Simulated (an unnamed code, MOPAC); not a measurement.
## How well does each level of theory give the band gap of wurtzite ZnS (high-temperature phase)?

Reference value: 3.91 eV (measured, temperature not stated, no zero-point or thermal correction; as tabulated in Aras and Kılıç (2014), arXiv:1312.4272).

```tsv
level (code)	value (eV)	cell (Å³/atom)	difference (eV)
PM3 semi-empirical Hartree-Fock (MOPAC)	5.92	19.60	+2.01
LDA (unnamed code)	1.96 (direct)	19.60	-1.95
BLYP (unnamed code)	2.20 (direct)	19.60	-1.71
PBE (unnamed code)	2.22 (direct)	19.60	-1.69
RPBE (unnamed code)	2.39 (direct)	19.60	-1.52
PBE-D4 (unnamed code)	2.24 (direct)	19.46	-1.67
PBEsol-D3(BJ) (unnamed code)	2.28 (direct)	18.69	-1.63
r²SCAN+rVV10 (unnamed code)	2.78 (direct)	19.36	-1.13
dielectric-dependent PBE hybrid (unnamed code)	3.49 (direct)	19.60	-0.42
HSE06 (unnamed code)	3.45 (direct)	19.60	-0.46
r²SCAN0 (unnamed code)	4.46 (direct)	19.60	+0.55
Hartree–Fock (unnamed code)	10.34 (direct)	19.60	+6.43
```

Leaving aside PM3 semi-empirical Hartree-Fock (MOPAC) (doubt noted below): Once the reference is moved by up to 0.27 eV (a margin picked here for doubts on the reference and the settings, and for temperature and zero-point motion) and values within 0.03 eV count as equal, the nearest can be dielectric-dependent PBE hybrid (-0.42 eV) or r²SCAN0 (+0.55 eV). Among them Hartree–Fock (+6.43 eV) misses by most.

Semilocal Kohn–Sham gaps run low as a rule, and all computed gaps are for a static lattice, while measured ones hold electron–phonon shifts unless said otherwise.  The dielectric-dependent PBE hybrid took an exact-exchange fraction of 0.171 (1/ε∞ as computed). PM3 semi-empirical Hartree-Fock (MOPAC): the gap is read on the supercell of the run alone and can be too large. Dielectric-dependent PBE hybrid, HSE06, r²SCAN0, Hartree–Fock: the gap is read on the k mesh of the run, which holds Γ, where the direct gap lies. PM3 semi-empirical Hartree-Fock (MOPAC): the method was fitted mainly to molecules. PM3 semi-empirical Hartree-Fock (MOPAC): gaps of these semi-empirical methods are Hartree–Fock-like level differences, and their formation enthalpies are fitted 298 K values. Values are at the measured cell; PBE-D4 at the level's own equilibrium cell; PBEsol-D3(BJ) at the level's own relaxed cell; r²SCAN+rVV10 at the level's own relaxed cell. Cutoffs and k meshes differ between the levels. The unnamed code's density-functional and Hartree–Fock values are scalar-relativistic unless marked +SOC, with PAW data made under PBE.

Differences are worked out from the printed values.

The unnamed code is a program for electronic structure.
